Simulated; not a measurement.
In HSE06 (plane waves, PAW), SrTiO₃ in the cubic perovskite structure (Pm-3m) relaxes to a = 3.894 Å. Sr has 12 nearest neighbours from 2.75 Å (cuboctahedral); Ti has 6 nearest neighbours from 1.95 Å (octahedral).

It is gapped at this level: 3.36 eV (indirect). The valence maximum lies at R and the conduction minimum at Γ. Gap from HSE06 with spin–orbit coupling: 3.33 eV (at the special points and the edges found without it).

An equation-of-state fit gives a bulk modulus of 193 GPa. Bader charges are Sr +1.64, Ti +2.42, O -1.35 e.

Measured, for comparison: gap (eV) 3.59 [indirect; static lattice; as given in Anna Miglio, Véronique Brousseau-Couture, Emile Godbout et al., npj Computational Materials (2020), arXiv:2011.12765] against 3.36 (3.33 with spin–orbit coupling); a (Å) 3.890 [0 K or low temperature; 0 K; as given in D. I. Bilc, R. Orlando, R. Shaltaf et al., Physical Review B (2008), arXiv:0805.0753] against 3.894. The calculation is for a static lattice.

The HSE06 relaxation kept the symmetry of its start. No spin polarisation was allowed. The hybrid was solved on a coarse mesh, the path and, where they were found, the r²SCAN edge points; its band edges are the extreme levels among these. Scalar-relativistic: spin–orbit coupling is off unless named, which matters more the heavier the elements.

Potentials: the later of the program's two PAW sets.
